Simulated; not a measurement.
System: rock-salt RbI. Method: LC-ωPBE (plane waves, PAW).

Run with plane-wave cutoff 460 eV, 6×6×6 k mesh, Fermi–Dirac smearing 0.01 eV, scalar-relativistic PAW data made under PBE.

Equation-of-state points:

```csv
V (Å³/atom),E − E_lowest (meV/atom),P (GPa)
48.128,4.96,0.630
48.748,2.84,0.464
49.394,1.29,0.305
50.661,0.00,0.026
51.927,0.75,-0.213
53.194,3.26,-0.418
```

Question: What bulk modulus B0 and pressure derivative B′ does a third-order Birch–Murnaghan fit give?

Answer: V0 = 50.795 Å³/atom, B0 = 10.2 GPa, B′ = 5.2 (fit to the energies at full precision).

Measured, for comparison: bulk modulus 13.1 GPa (4 K, zero-point motion not removed; as tabulated in Doll and Stoll (1998), arXiv:cond-mat/9801031); equilibrium volume per atom 47.89 Å³/atom (low temperature, zero-point motion not removed; as tabulated in Doll and Stoll (1998), arXiv:cond-mat/9801031). Computed (rounded) less measured: bulk modulus -22 %, equilibrium volume per atom +6.1 %.

Spin–orbit coupling is not included.

The result took about 24 core-minutes (a rough figure).
